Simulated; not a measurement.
**H2O2 (triplet): trial inputs and their diagnosis at distance O1–H3 along a hydrogen transfer = 1.120 Å**

2 inputs are run for H2O2 (triplet) as typed; the log has to tell whether the result can be used and what must change.

Program: an electronic-structure code, Gaussian basis. Level of theory: the settings change from run to run. These are calculated values, not measurements.

## (1) What is computed

The geometry derives from fragments relaxed apart (PBE0/def2-TZVP) and kept rigid, so it is no stationary point. A hydrogen atom is moved between rigid fragments.

4 atoms, charge 0, spin multiplicity 3.

Atoms are counted from 1 here; the program's logs count them from 0.

Bond lengths: O1–H2 0.960 Å, O1–H3 1.120 Å, H3–O4 1.111 Å. Angles: H2–O1–H3 105.1°, O1–H3–O4 180.0°.

## (2) Attempt 1

The input, in.yaml:

```yaml
crystal:
  periodic: [false, false, false]
  atoms:
    - {symbol: O, position_ang: [-1.075191, -0.027457, 0.000000]}
    - {symbol: H, position_ang: [-1.324500, 0.899119, 0.000000]}
    - {symbol: H, position_ang: [0.044809, -0.027457, 0.000000]}
    - {symbol: O, position_ang: [1.155809, -0.027457, 0.000000]}
basis:
  gaussian: {orbitals: "6-31++G**"}
magnetization: {spin_polarized: false, initial_magnetization: 2}
correlation: {method: ccsd(t), electrons: all}
accuracy: high
```

Run with:

```console
$ dft run in.yaml --threads 1 --pin off --events-out ev --progress --plain --max-ram 2393MiB
```

Log:

```text
Error: YAML parse error: error: line 11 column 23: unknown variant `ccsd(t)`, expected one of mp2, rpa, ccsd, ccsd_t, bccd, bccd_t, ccsdt, ccsdt_q, ccsdt_q_b, ccsdtq, fci, sc_nevpt2, fic_nevpt4_sd, fic_mrcisd_q, fic_mrcisd_q_relaxed
  --> <input>:11:23
   |
 9 |   gaussian: {orbitals: "6-31++G**"}
10 | magnetization: {spin_polarized: false, initial_magnetization: 2}
11 | correlation: {method: ccsd(t), electrons: all}
   |                       ^ unknown variant `ccsd(t)`, expected one of mp2, rpa, ccsd, ccsd_t, bccd, bccd_t, ccsdt, ccsdt_q, ccsdt_q_b, ccsdtq, fci, sc_nevpt2, fic_nevpt4_sd, fic_mrcisd_q, fic_mrcisd_q_relaxed
12 | accuracy: high
   |
```

Wall time 0.03 s (1 thread of Arm Neoverse V1, shared host).

What is wrong: The run was refused. The method's name isn't one that the program knows. To mend it, name one from the list in the message.

## (3) Attempt 2

The input, in.yaml:

```yaml
crystal:
  periodic: [false, false, false]
  atoms:
    - {symbol: O, position_ang: [-1.075191, -0.027457, 0.000000]}
    - {symbol: H, position_ang: [-1.324500, 0.899119, 0.000000]}
    - {symbol: H, position_ang: [0.044809, -0.027457, 0.000000]}
    - {symbol: O, position_ang: [1.155809, -0.027457, 0.000000]}
basis:
  gaussian: {orbitals: def2-SVP}
magnetization: {spin_polarized: false, initial_magnetization: 2}
hamiltonian: {pseudopotentials: {relativity: scalar}}
correlation: {method: ccsdt, electrons: outside_noble_gas}
output: {forces: true}
```

The command is unchanged.

Log:

```text
Functional definition: HF
  name "HF"
  cite "Fock, Z. Phys. 61, 126 (1930) doi:10.1007/BF01340294"
  parent pbe
  exchange = exact_x
  correlation = 0
616 factors; integrals over basis functions are off by at most 2.5e-7 eV
mean field evaluation 1: about -4098.6477 eV, gradient 2.2e1 eV
mean field evaluation 2: about -4098.6617 eV, gradient 2.2e1 eV
mean field evaluation 4: about -4100.3748 eV, gradient 3.9e0 eV
mean field evaluation 8: about -4100.4446 eV, gradient 6.4e-1 eV
mean field evaluation 16: about -4100.4752 eV, gradient 2.5e-3 eV
mean field evaluation 32: about -4100.4742 eV, gradient 8.1e-2 eV
mean field evaluation 64: about -4100.4289 eV, gradient 1.1e-6 eV
mean field evaluation 96: about -4100.3600 eV, gradient 5.0e-1 eV
mean field evaluation 128: about -4100.1120 eV, gradient 3.9e-1 eV
mean field evaluation 160: about -4100.4752 eV, gradient 3.6e-2 eV
mean field evaluation 192: about -4099.9920 eV, gradient 7.6e0 eV
mean field evaluation 224: about -4099.6646 eV, gradient 8.0e0 eV
mean field evaluation 256: about -4097.7817 eV, gradient 2.1e1 eV
mean field evaluation 288: about -4100.3858 eV, gradient 2.1e0 eV
mean field evaluation 320: about -4100.4289 eV, gradient 2.8e-3 eV
mean field evaluation 352: about -4100.3608 eV, gradient 2.1e-1 eV
mean field evaluation 384: about -4099.1611 eV, gradient 2.1e1 eV
mean field evaluation 416: about -4097.6065 eV, gradient 5.9e0 eV
mean field evaluation 448: about -4100.1093 eV, gradient 3.0e-2 eV
mean field evaluation 480: about -4100.4289 eV, gradient 7.6e-7 eV
mean field evaluation 512: about -4100.1093 eV, gradient 2.4e-2 eV
mean field evaluation 544: about -4100.2874 eV, gradient 5.1e0 eV
mean field evaluation 576: about -4100.2564 eV, gradient 5.2e0 eV
mean field evaluation 608: about -4100.4142 eV, gradient 5.3e-1 eV
mean field evaluation 640: about -4100.3874 eV, gradient 3.1e-1 eV
mean field evaluation 672: about -4095.5248 eV, gradient 1.7e1 eV
mean field evaluation 704: about -4100.3395 eV, gradient 4.8e-1 eV
mean field -4100.47518628 eV, -150.6896836938 hartree, gradient 1.3e-6 eV, S^2 2.000000; 18 other end points of the search recorded, 0 dependent functions left out
mean field evaluation 736: about -4101.0404 eV, gradient 5.9e-2 eV
mean field evaluation 768: about -4100.3166 eV, gradient 7.2e-1 eV
mean field evaluation 800: about -4100.3756 eV, gradient 9.0e-1 eV
mean field evaluation 832: about -4101.0259 eV, gradient 7.3e-2 eV
determinant -4100.47518628 eV, -150.6896836938 hartree, with singles and doubles -4110.58815390 eV, -151.0613283991 hartree
determinant -4100.42889064 eV, -150.6879823606 hartree, with singles and doubles -4110.51544518 eV, -151.0586564029 hartree
determinant -4100.39012164 eV, -150.6865576259 hartree, with singles and doubles -4109.89424272 eV, -151.0358276336 hartree
determinant -4100.38159687 eV, -150.6862443464 hartree, with singles and doubles -4110.21559301 eV, -151.0476370388 hartree
determinant -4100.16580868 eV, -150.6783142768 hartree, with singles and doubles -4109.60995012 eV, -151.0253800732 hartree
determinant -4100.10932154 eV, -150.6762384125 hartree, with singles and doubles -4109.35849857 eV, -151.0161393994 hartree
determinant -4100.47518628 eV, -150.6896836938 hartree, with singles and doubles -4110.59151999 eV, -151.0614521005 hartree
determinant -4100.42889064 eV, -150.6879823606 hartree, with singles and doubles -4110.51692544 eV, -151.0587108013 hartree
determinant -4100.38159687 eV, -150.6862443464 hartree, with singles and doubles -4110.57718534 eV, -151.0609253119 hartree
mean field evaluation 864: about -4100.4147 eV, gradient 5.2e-1 eV
2 core orbitals not correlated: weight in the atoms' cores, before any rotation towards them, 1.000 or more for the frozen orbitals, at most 0.000 for the correlated occupied ones
reference -4100.47518628 eV, -150.6896836938 hartree; 8, 6 occupied and 28, 30 virtual orbitals, 616 factors
second order -9.25922674 eV of doubles, -0.28070949 eV of singles
cycle   1  -9.76275479 eV  change   -2.1e-1 eV  update   7.9e-2
cycle   2  -10.12650517 eV  change   -3.6e-1 eV  update   3.6e-2
cycle   3  -10.31569810 eV  change   -1.9e-1 eV  update   2.9e-2
cycle   4  -10.33834177 eV  change   -2.3e-2 eV  update   1.6e-2
cycle   5  -10.31301985 eV  change    2.5e-2 eV  update   1.2e-2
cycle   6  -10.32121892 eV  change   -8.2e-3 eV  update   5.8e-3
cycle   7  -10.32534383 eV  change   -4.1e-3 eV  update   3.4e-3
cycle   8  -10.32731519 eV  change   -2.0e-3 eV  update   2.4e-3
cycle   9  -10.32828324 eV  change   -9.7e-4 eV  update   1.8e-3
cycle  10  -10.32836530 eV  change   -8.2e-5 eV  update   1.3e-3
cycle  11  -10.32809401 eV  change    2.7e-4 eV  update   9.0e-4
cycle  12  -10.32872959 eV  change   -6.4e-4 eV  update   7.3e-4
cycle  13  -10.32908223 eV  change   -3.5e-4 eV  update   6.2e-4
cycle  14  -10.32962863 eV  change   -5.5e-4 eV  update   5.5e-4
cycle  15  -10.32949002 eV  change    1.4e-4 eV  update   4.7e-4
cycle  16  -10.32960456 eV  change   -1.1e-4 eV  update   3.5e-4
cycle  17  -10.32954632 eV  change    5.8e-5 eV  update   2.0e-4
cycle  18  -10.32956980 eV  change   -2.3e-5 eV  update   8.3e-5
cycle  19  -10.32960921 eV  change   -3.9e-5 eV  update   4.9e-5
cycle  20  -10.32962042 eV  change   -1.1e-5 eV  update   2.7e-5
cycle  21  -10.32963140 eV  change   -1.1e-5 eV  update   1.9e-5
cycle  22  -10.32963335 eV  change   -1.9e-6 eV  update   1.3e-5
cycle  23  -10.32962980 eV  change    3.6e-6 eV  update   1.0e-5
cycle  24  -10.32962407 eV  change    5.7e-6 eV  update   8.3e-6
cycle  25  -10.32962184 eV  change    2.2e-6 eV  update   6.4e-6
cycle  26  -10.32962235 eV  change   -5.0e-7 eV  update   4.2e-6
cycle  27  -10.32962538 eV  change   -3.0e-6 eV  update   2.6e-6
cycle  28  -10.32962801 eV  change   -2.6e-6 eV  update   1.6e-6
cycle  29  -10.32962872 eV  change   -7.1e-7 eV  update   1.1e-6
cycle  30  -10.32962893 eV  change   -2.1e-7 eV  update   8.5e-7
cycle  31  -10.32962911 eV  change   -1.8e-7 eV  update   7.2e-7
cycle  32  -10.32962908 eV  change    3.4e-8 eV  update   6.0e-7
cycle  33  -10.32962915 eV  change   -7.4e-8 eV  update   4.9e-7
cycle  34  -10.32962925 eV  change   -1.0e-7 eV  update   3.4e-7
cycle  35  -10.32962927 eV  change   -1.3e-8 eV  update   2.5e-7
cycle  36  -10.32962938 eV  change   -1.1e-7 eV  update   1.5e-7
cycle  37  -10.32962942 eV  change   -4.6e-8 eV  update   9.2e-8
cycle  38  -10.32962947 eV  change   -4.4e-8 eV  update   7.1e-8
cycle  39  -10.32962951 eV  change   -4.3e-8 eV  update   5.6e-8
cycle  40  -10.32962955 eV  change   -4.0e-8 eV  update   4.5e-8
cycle  41  -10.32962957 eV  change   -1.8e-8 eV  update   3.7e-8
cycle  42  -10.32962955 eV  change    1.7e-8 eV  update   3.0e-8
cycle  43  -10.32962956 eV  change   -8.9e-9 eV  update   2.6e-8
cycle  44  -10.32962956 eV  change    1.3e-9 eV  update   2.1e-8
the calculation of the forces begins
```

Run time: 2.4 min. Hardware: 1 thread of Arm Neoverse V1, shared host.

What is wrong: The run was cut at its time limit. It needs more time than it was given. Cure: a longer limit or a lower level.

## (4) Summary

```
attempt                   level                  ended                                               cause     time
      1     'ccsd(t)'/6-31++G**                refused  the method's name isn't one that the program knows   0.03 s
      2  CCSDT on ROHF/def2-SVP  cut at its time limit                it needs more time than it was given  2.4 min
```

1 refused, 1 cut at its time limit.
